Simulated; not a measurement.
We consider CsCl-type TlCl, described by r²SCAN (plane waves, PAW).

Computed at the level's own relaxed cell.

The run gives ω_TO = 46 cm⁻¹, ω_LO = 162 cm⁻¹ and ε∞ = 4.93.

### Question
What static dielectric constant follows from the Lyddane–Sachs–Teller relation?

### Answer
ε0 = ε∞ (ω_LO/ω_TO)² = 4.93 × (162/46)² = 61.1. The run reports 60.7, which rests on the same charges and ε∞, so the match is no test.

Settings: plane-wave cutoff 600 eV, 6×6×6 k mesh, finite displacements, scalar-relativistic PAW data made under PBE.

Measured, for comparison: static dielectric constant 32.6, high-frequency dielectric constant 4.76 (300 K, not corrected to a static lattice; as tabulated in Rakita et al. (2019), arXiv:1907.03971). Computed less measured: static dielectric constant +86 %, high-frequency dielectric constant +3.6 %.

The program is a quantum-chemistry and plane-wave code.
